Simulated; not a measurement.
Q: CdTe (zinc blende, F-43m) is relaxed with plane-wave PAW PBEsol. What lattice parameters of the conventional cell result?

A: a = 6.490 Å.

Q: Is it a metal or does it have a gap at this level?

A: A gap of 0.65 eV, direct.

Measured, for comparison: gap (eV) 1.63 [direct; static lattice; as given in Anna Miglio, Véronique Brousseau-Couture, Emile Godbout et al., npj Computational Materials (2020), arXiv:2011.12765] against 0.65; a (Å) 6.480 [room temperature; as given in M J Lucero, T M Henderson, G E Scuseria, Journal of Physics Condensed Matter (2012), arXiv:1111.4515] against 6.490. The calculation is for a static lattice.

Symmetry was held in the PBEsol relaxation. Spin–orbit coupling is left out.

Potentials: the earlier of the program's two PAW sets. The files were generated under PBE; for other functionals the program regenerates the frozen cores, and for LDA and PBEsol the local potential too.
